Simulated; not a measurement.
# CH3+ (singlet): one geometry, many settings at a displaced geometry (v2)

Aim: run CH3+ (singlet) at one geometry under a spread of methods and options, and see what each costs and gives.

Program: an electronic-structure code, Gaussian basis. Level of theory: the settings change from run to run. These are calculated values, not measurements.

15 further runs of the same task are left out: 7 that didn't finish, 8 set aside as unsound or not needed.

## (1) The geometry

The geometry is a PBE0/def2-TZVP stationary point (not a proven minimum) with its atoms shifted at random (size 0.100 Å).

4 atoms, charge 1, spin multiplicity 1.

Atoms are counted from 1 here; the program's logs count them from 0.

Bond lengths: C1–H2 0.929 Å, C1–H3 1.121 Å, C1–H4 1.166 Å. Angles: H2–C1–H3 123.9°, H2–C1–H4 118.9°, H3–C1–H4 117.2°.

## (2) HF/def2-SVPD

The input, in.yaml:

```yaml
crystal:
  periodic: [false, false, false]
  atoms:
    - {symbol: C, position_ang: [0.017315, 0.006369, -0.002456]}
    - {symbol: H, position_ang: [0.945593, 0.028640, 0.008905]}
    - {symbol: H, position_ang: [-0.629551, 0.922063, -0.001845]}
    - {symbol: H, position_ang: [-0.522370, -1.026593, 0.022207]}
basis:
  gaussian: {orbitals: def2-SVPD}
total_charge: 1
magnetization: {spin_polarized: false}
hamiltonian: {xc: hf}
output: {forces: true, orbitals: {seedname: orbitals}}
```

The run is started by

```sh
dft run in.yaml --threads 1 --pin off --events-out ev --progress --plain --max-ram 2393MiB
```

The program printed:

```text
Functional definition: HF
  name "HF"
  cite "Fock, Z. Phys. 61, 126 (1930) doi:10.1007/BF01340294"
  parent pbe
  exchange = exact_x
  correlation = 0
441 factors; integrals over basis functions are off by at most 8.8e-4 eV
mean field evaluation 1: about -1065.4627 eV, gradient 1.3e1 eV
mean field evaluation 2: about -1065.4616 eV, gradient 1.3e1 eV
mean field evaluation 4: about -1065.9577 eV, gradient 6.5e-1 eV
mean field evaluation 8: about -1065.9594 eV, gradient 3.9e-5 eV
mean field -1065.95941703 eV, -39.1732860426 hartree, gradient 3.9e-5 eV, S^2 0.000000; 0 other end points of the search recorded, 0 dependent functions left out
the calculation of the forces begins
reference -1065.95941703 eV, -39.1732860426 hartree; 4, 4 occupied and 40, 40 virtual orbitals, 441 factors
Total energy: -1065.95941703 eV, -39.1732860426 hartree
Atom 0 at     0.017315     0.006369    -0.002456 Å, force   -11.688220    -1.742553     0.185394 eV/Å
Atom 1 at     0.945593     0.028640     0.008905 Å, force     9.698682     0.479017     0.020255 eV/Å
Atom 2 at    -0.629551     0.922063    -0.001845 Å, force     0.867664    -0.829540    -0.080222 eV/Å
Atom 3 at    -0.522370    -1.026593     0.022207 Å, force     1.121874     2.093076    -0.125427 eV/Å
Dipole moment:    -0.036271    -0.009636    -0.000596 e Å
```

It took 0.21 s on 1 thread of Intel Xeon Platinum 8375C at 2.90GHz, shared host.

## (3) CCSD(T) on RHF/cc-pVTZ

Edit in.yaml of step 2 so:

```diff
@@ -8,6 +8,5 @@
 basis:
-  gaussian: {orbitals: def2-SVPD}
+  gaussian: {orbitals: cc-pVTZ}
 total_charge: 1
 magnetization: {spin_polarized: false}
-hamiltonian: {xc: hf}
-output: {forces: true, orbitals: {seedname: orbitals}}
+correlation: {method: ccsd_t, electrons: all, diis_vectors: 4}
```

Launched as before.

The program printed, cut to the lines that bear on the results:

```text
Functional definition: HF
  name "HF"
  cite "Fock, Z. Phys. 61, 126 (1930) doi:10.1007/BF01340294"
  parent pbe
[...]
394 factors; integrals over basis functions are off by at most 1.2e-3 eV
[...]
mean field -1067.25182024 eV, -39.2207809844 hartree, gradient 1.5e-6 eV, S^2 0.000000; 0 other end points of the search recorded, 0 dependent functions left out
reference -1067.25182024 eV, -39.2207809844 hartree; 4, 4 occupied and 68, 68 virtual orbitals, 394 factors
second order -4.00017378 eV of doubles, -0.00000000 eV of singles
cycle   1  -4.45566391 eV  change   -4.6e-1 eV  update   3.8e-2
[...]
cycle   8  -4.60923394 eV  change    3.2e-6 eV  update   4.5e-6
perturbative correction -0.08521893 eV, -0.0031317379 hartree
Total energy: -1071.94627311 eV, -39.3932989454 hartree
```

Run time: 0.84 s. Hardware: 1 thread of Intel Xeon Platinum 8375C at 2.90GHz, shared host.

From the report: correlation -4.6945 eV; T1 0.005; largest double amplitude 0.05.

## (4) CCSD(T) on RHF/x2c-TZVPPall

Edit in.yaml of step 3 so:

```diff
@@ -8,5 +8,5 @@
 basis:
-  gaussian: {orbitals: cc-pVTZ}
+  gaussian: {orbitals: x2c-TZVPPall}
 total_charge: 1
 magnetization: {spin_polarized: false}
-correlation: {method: ccsd_t, electrons: all, diis_vectors: 4}
+correlation: {method: ccsd_t, electrons: outside_noble_gas}
```

Same command.

The program printed, cut to the lines that bear on the results:

```text
Functional definition: HF
  name "HF"
  cite "Fock, Z. Phys. 61, 126 (1930) doi:10.1007/BF01340294"
  parent pbe
[...]
411 factors; integrals over basis functions are off by at most 1.5e-3 eV
[...]
mean field -1067.67718526 eV, -39.2364128607 hartree, gradient 1.3e-6 eV, S^2 0.000000; 0 other end points of the search recorded, 0 dependent functions left out
1 core orbitals not correlated: weight in the atoms' cores, before any rotation towards them, 1.000 or more for the frozen orbitals, at most 0.000 for the correlated occupied ones
reference -1067.67718526 eV, -39.2364128607 hartree; 3, 3 occupied and 69, 69 virtual orbitals, 411 factors
second order -3.56599512 eV of doubles, -0.00000000 eV of singles
cycle   1  -4.01152086 eV  change   -4.5e-1 eV  update   3.8e-2
[...]
cycle   8  -4.16458550 eV  change    1.6e-7 eV  update   3.9e-6
perturbative correction -0.07933785 eV, -0.0029156122 hartree
Total energy: -1071.92110861 eV, -39.3923741672 hartree
Relativity: scalar
```

Run time: 0.87 s. Hardware: 1 thread of Intel Xeon Platinum 8375C at 2.90GHz, shared host.

From the report: correlation -4.2439 eV; T1 0.005; largest double amplitude 0.05.

## (5) CISDT/6-31G*

Edit in.yaml of step 4 so:

```diff
@@ -8,5 +8,5 @@
 basis:
-  gaussian: {orbitals: x2c-TZVPPall}
+  gaussian: {orbitals: "6-31G*"}
 total_charge: 1
-magnetization: {spin_polarized: false}
-correlation: {method: ccsd_t, electrons: outside_noble_gas}
+correlation: {active_space: {ras: {orbitals: [3, 0, 17], electrons: 6, max_holes: 3, max_particles: 3}, fixed_orbitals: true}}
+scf: {lower_state_search: light}
```

Launched as before.

The program printed:

```text
Functional definition: HF
  name "HF"
  cite "Fock, Z. Phys. 61, 126 (1930) doi:10.1007/BF01340294"
  parent pbe
  exchange = exact_x
  correlation = 0
239 factors; integrals over basis functions are off by at most 8.3e-4 eV
mean field evaluation 1: about -1066.3563 eV, gradient 1.3e1 eV
mean field evaluation 2: about -1066.3554 eV, gradient 1.3e1 eV
mean field evaluation 4: about -1066.7483 eV, gradient 5.9e-1 eV
mean field evaluation 8: about -1066.7494 eV, gradient 2.5e-6 eV
mean field -1066.74941951 eV, -39.2023180984 hartree, gradient 1.0e-5 eV, S^2 0.000000; 0 other end points of the search recorded, 0 dependent functions left out
reference -1066.74941951 eV, -39.2023180984 hartree; 4, 4 occupied and 17, 17 virtual orbitals, 239 factors
state -1069.84740901 eV, -39.3161671125 hartree
Total energy: -1069.84740901 eV, -39.3161671125 hartree
```

Run time: 0.36 s. Hardware: 1 thread of Intel Xeon Platinum 8375C at 2.90GHz, shared host.

From the report: 46,496 determinants.

## (6) BCCD/cc-pVTZ

The input, in.yaml:

```yaml
crystal:
  periodic: [false, false, false]
  atoms:
    - {symbol: C, position_ang: [0.017315, 0.006369, -0.002456]}
    - {symbol: H, position_ang: [0.945593, 0.028640, 0.008905]}
    - {symbol: H, position_ang: [-0.629551, 0.922063, -0.001845]}
    - {symbol: H, position_ang: [-0.522370, -1.026593, 0.022207]}
basis:
  gaussian: {orbitals: cc-pVTZ}
total_charge: 1
magnetization: {spin_polarized: false}
hamiltonian: {xc: {name: B3LYP}}
correlation: {method: bccd, electrons: outside_noble_gas}
output: {forces: true}
```

Same command.

The program printed, cut to the lines that bear on the results:

```text
Functional definition: B3LYP
  name "B3LYP"
  cite "Stephens, Devlin, Chabalowski & Frisch, J. Phys. Chem. 98, 11623 (1994) doi:10.1021/j100096a001"
  cite "Becke, Phys. Rev. A 38, 3098 (1988) doi:10.1103/PhysRevA.38.3098"
  cite "Lee, Yang & Parr, Phys. Rev. B 37, 785 (1988) doi:10.1103/PhysRevB.37.785"
  cite "Vosko, Wilk & Nusair, Can. J. Phys. 58, 1200 (1980) doi:10.1139/p80-159"
[...]
394 factors; integrals over basis functions are off by at most 1.2e-3 eV
[...]
mean field -1073.99465175 eV, -39.4685754723 hartree, gradient 5.4e-6 eV, S^2 0.000000; 0 other end points of the search recorded, 0 dependent functions left out
1 core orbitals not correlated: weight in the atoms' cores, before any rotation towards them, 1.000 or more for the frozen orbitals, at most 0.000 for the correlated occupied ones
reference -1067.10348406 eV, -39.2153297305 hartree; 3, 3 occupied and 68, 68 virtual orbitals, 394 factors
second order -3.65857547 eV of doubles, -0.11090960 eV of singles
cycle   1  -4.15995147 eV  change   -3.9e-1 eV  update   3.8e-2
[...]
cycle   8  -4.30558695 eV  change    1.5e-6 eV  update   3.5e-6
[...]
Total energy: -1071.40907101 eV, -39.3735571324 hartree
Atom 0 at     0.017315     0.006369    -0.002456 Å, force   -10.778698    -1.579751     0.168388 eV/Å
Atom 1 at     0.945593     0.028640     0.008905 Å, force     9.015208     0.438825     0.019565 eV/Å
Atom 2 at    -0.629551     0.922063    -0.001845 Å, force     0.765800    -0.744803    -0.073665 eV/Å
Atom 3 at    -0.522370    -1.026593     0.022207 Å, force     0.997690     1.885729    -0.114288 eV/Å
Dipole moment:    -0.032833    -0.008612     0.000158 e Å
```

Run time: 3.6 s. Hardware: 1 thread of Intel Xeon Platinum 8375C at 2.90GHz, shared host.

From the report: correlation -4.3056 eV; largest double amplitude 0.05.

## (7) CCSDT on RHF/aug-cc-pVDZ

Edit in.yaml of step 6 so:

```diff
@@ -8,7 +8,5 @@
 basis:
-  gaussian: {orbitals: cc-pVTZ}
+  gaussian: {orbitals: aug-cc-pVDZ}
 total_charge: 1
 magnetization: {spin_polarized: false}
-hamiltonian: {xc: {name: B3LYP}}
-correlation: {method: bccd, electrons: outside_noble_gas}
-output: {forces: true}
+correlation: {method: ccsdt, electrons: valence}
```

The command is unchanged.

The program printed, cut to the lines that bear on the results:

```text
Functional definition: HF
  name "HF"
  cite "Fock, Z. Phys. 61, 126 (1930) doi:10.1007/BF01340294"
  parent pbe
[...]
782 factors; integrals over basis functions are off by at most 1.8e-7 eV
[...]
mean field -1066.88993132 eV, -39.2074818122 hartree, gradient 2.9e-6 eV, S^2 0.000000; 0 other end points of the search recorded, 0 dependent functions left out
1 core orbitals not correlated: weight in the atoms' cores, before any rotation towards them, 1.000 or more for the frozen orbitals, at most 0.000 for the correlated occupied ones
reference -1066.88993132 eV, -39.2074818122 hartree; 3, 3 occupied and 46, 46 virtual orbitals, 782 factors
second order -2.93068623 eV of doubles, -0.00000000 eV of singles
cycle   1  -3.41134710 eV  change   -4.8e-1 eV  update   4.3e-2
[...]
cycle  12  -3.63369757 eV  change   -1.7e-7 eV  update   2.8e-7
Total energy: -1070.52362889 eV, -39.3410177347 hartree
```

Wall time 4.5 s (1 thread of Intel Xeon Platinum 8375C at 2.90GHz, shared host).

From the report: correlation -3.6337 eV; T1 0.005; largest double amplitude 0.06.

## (8) CISD/STO-3G

Edit in.yaml of step 7 so:

```diff
@@ -8,5 +8,6 @@
 basis:
-  gaussian: {orbitals: aug-cc-pVDZ}
+  gaussian: {orbitals: STO-3G}
 total_charge: 1
-magnetization: {spin_polarized: false}
-correlation: {method: ccsdt, electrons: valence}
+hamiltonian: {pseudopotentials: {relativity: none}}
+correlation: {active_space: {ras: {orbitals: [3, 0, 4], electrons: 6, max_holes: 2, max_particles: 2}, fixed_orbitals: true}}
+accuracy: high
```

Same command.

The program printed:

```text
Functional definition: HF
  name "HF"
  cite "Fock, Z. Phys. 61, 126 (1930) doi:10.1007/BF01340294"
  parent pbe
  exchange = exact_x
  correlation = 0
108 factors; integrals over basis functions are off by at most 8.1e-9 eV
mean field evaluation 1: about -1053.9027 eV, gradient 6.9e0 eV
mean field evaluation 2: about -1053.9023 eV, gradient 6.8e0 eV
mean field evaluation 4: about -1054.0940 eV, gradient 2.4e-1 eV
mean field evaluation 8: about -1054.0941 eV, gradient 5.2e-6 eV
mean field -1054.09407119 eV, -38.7372426257 hartree, gradient 2.3e-8 eV, S^2 0.000000; 0 other end points of the search recorded, 0 dependent functions left out
reference -1054.09407119 eV, -38.7372426257 hartree; 4, 4 occupied and 4, 4 virtual orbitals, 108 factors
state -1055.59925295 eV, -38.7925570351 hartree
Total energy: -1055.59925295 eV, -38.7925570351 hartree
```

It took 0.06 s on 1 thread of Intel Xeon Platinum 8375C at 2.90GHz, shared host.

From the report: 205 determinants.

## (9) BCCD(T)/STO-3G

Edit in.yaml of step 8 so:

```diff
@@ -10,4 +10,6 @@
 total_charge: 1
-hamiltonian: {pseudopotentials: {relativity: none}}
-correlation: {active_space: {ras: {orbitals: [3, 0, 4], electrons: 6, max_holes: 2, max_particles: 2}, fixed_orbitals: true}}
+magnetization: {spin_polarized: false}
+hamiltonian: {xc: {name: PBE0}}
+correlation: {method: bccd_t, electrons: valence}
 accuracy: high
+scf: {lower_state_search: light}
```

Launched as before.

The program printed, cut to the lines that bear on the results:

```text
Functional definition: PBE0
  name "PBE0"
  cite "Adamo & Barone, J. Chem. Phys. 110, 6158 (1999) doi:10.1063/1.478522"
  cite "Perdew, Burke & Ernzerhof, Phys. Rev. Lett. 77, 3865 (1996) doi:10.1103/PhysRevLett.77.3865"
  parent pbe
[...]
108 factors; integrals over basis functions are off by at most 8.1e-9 eV
[...]
mean field -1059.05060463 eV, -38.9193918699 hartree, gradient 8.3e-8 eV, S^2 0.000000; 0 other end points of the search recorded, 0 dependent functions left out
1 core orbitals not correlated: weight in the atoms' cores, before any rotation towards them, 1.000 or more for the frozen orbitals, at most 0.000 for the correlated occupied ones
reference -1054.07377930 eV, -38.7364969124 hartree; 3, 3 occupied and 4, 4 virtual orbitals, 108 factors
second order -1.08260075 eV of doubles, -0.01113255 eV of singles
cycle   1  -1.40268052 eV  change   -3.1e-1 eV  update   3.8e-2
[...]
cycle  18  -1.54668486 eV  change   1.2e-10 eV  update  2.4e-10
perturbative correction -0.00651635 eV, -0.0002394713 hartree
Total energy: -1055.62698050 eV, -38.7935760039 hartree
```

Run time: 0.48 s. Hardware: 1 thread of Intel Xeon Platinum 8375C at 2.90GHz, shared host.

From the report: correlation -1.5532 eV; largest double amplitude 0.07.

## (10) CCSD/cc-pVTZ-DK

Edit in.yaml of step 9 so:

```diff
@@ -8,3 +8,3 @@
 basis:
-  gaussian: {orbitals: STO-3G}
+  gaussian: {orbitals: cc-pVTZ-DK}
 total_charge: 1
@@ -12,4 +12,3 @@
 hamiltonian: {xc: {name: PBE0}}
-correlation: {method: bccd_t, electrons: valence}
-accuracy: high
-scf: {lower_state_search: light}
+correlation: {method: ccsd, electrons: valence, diis_vectors: 2}
+output: {forces: true}
```

Launched as before.

The program printed, cut to the lines that bear on the results:

```text
Functional definition: PBE0
  name "PBE0"
  cite "Adamo & Barone, J. Chem. Phys. 110, 6158 (1999) doi:10.1063/1.478522"
  cite "Perdew, Burke & Ernzerhof, Phys. Rev. Lett. 77, 3865 (1996) doi:10.1103/PhysRevLett.77.3865"
  parent pbe
[...]
394 factors; integrals over basis functions are off by at most 1.2e-3 eV
[...]
mean field -1072.71014086 eV, -39.4213705675 hartree, gradient 2.3e-6 eV, S^2 0.000000; 0 other end points of the search recorded, 0 dependent functions left out
1 core orbitals not correlated: weight in the atoms' cores, before any rotation towards them, 1.000 or more for the frozen orbitals, at most 0.000 for the correlated occupied ones
reference -1067.55210955 eV, -39.2318164133 hartree; 3, 3 occupied and 68, 68 virtual orbitals, 394 factors
second order -3.64836295 eV of doubles, -0.07208181 eV of singles
cycle   1  -4.11942886 eV  change   -4.0e-1 eV  update   3.7e-2
[...]
cycle   9  -4.26309053 eV  change    4.7e-6 eV  update   3.0e-6
[...]
Total energy: -1071.81520009 eV, -39.3884821007 hartree
Relativity: scalar
Atom 0 at     0.017315     0.006369    -0.002456 Å, force   -10.773167    -1.578923     0.168654 eV/Å
Atom 1 at     0.945593     0.028640     0.008905 Å, force     9.007040     0.438577     0.019418 eV/Å
Atom 2 at    -0.629551     0.922063    -0.001845 Å, force     0.767482    -0.747501    -0.073702 eV/Å
Atom 3 at    -0.522370    -1.026593     0.022207 Å, force     0.998645     1.887847    -0.114370 eV/Å
Dipole moment:    -0.032821    -0.008604     0.000168 e Å
```

Run time: 2.9 s. Hardware: 1 thread of Intel Xeon Platinum 8375C at 2.90GHz, shared host.

From the report: correlation -4.2631 eV; T1 0.007; largest double amplitude 0.05. The orbitals are Kohn-Sham ones, so correlation energy and T1 don't compare with those on Hartree-Fock orbitals.

## (11) All runs side by side

Where basis and cores are those of an earlier RCCSDT(Q)/cc-pVTZ run (-1071.5269 eV), and the state is the same kind, the miss against it is given.

```
                             level         correlated  functions  energy (eV)  from RCCSDT(Q) (meV)    time
                      HF/def2-SVPD                            44   -1065.9594                        0.21 s
            CCSD(T) on RHF/cc-pVTZ                all         72   -1071.9463                        0.84 s
       CCSD(T) on RHF/x2c-TZVPPall  outside noble gas         73   -1071.9211                        0.87 s
                      CISDT/6-31G*  outside noble gas         21   -1069.8474                        0.36 s
  BCCD/cc-pVTZ (on B3LYP orbitals)  outside noble gas         72   -1071.4091                 117.9   3.6 s
          CCSDT on RHF/aug-cc-pVDZ            valence         50   -1070.5236                         4.5 s
                       CISD/STO-3G            valence          8   -1055.5993                        0.06 s
 BCCD(T)/STO-3G (on PBE0 orbitals)            valence          8   -1055.6270                        0.48 s
CCSD/cc-pVTZ-DK (on PBE0 orbitals)            valence         72   -1071.8152                         2.9 s
```

## (12) Outcome

| quantity | value |
| --- | --- |
| runs | 9 |
| quickest | CISD/STO-3G, 0.06 s |
| slowest | CCSDT on RHF/aug-cc-pVDZ, 4.5 s |

In words: Total energies in different bases, with other cores or another treatment of relativity can't be set against each other. CCSDT on RHF/aug-cc-pVDZ took 74 times as long as CISD/STO-3G; the jobs differ in more than the method. Cores frozen from Kohn-Sham orbitals shift the total energy.
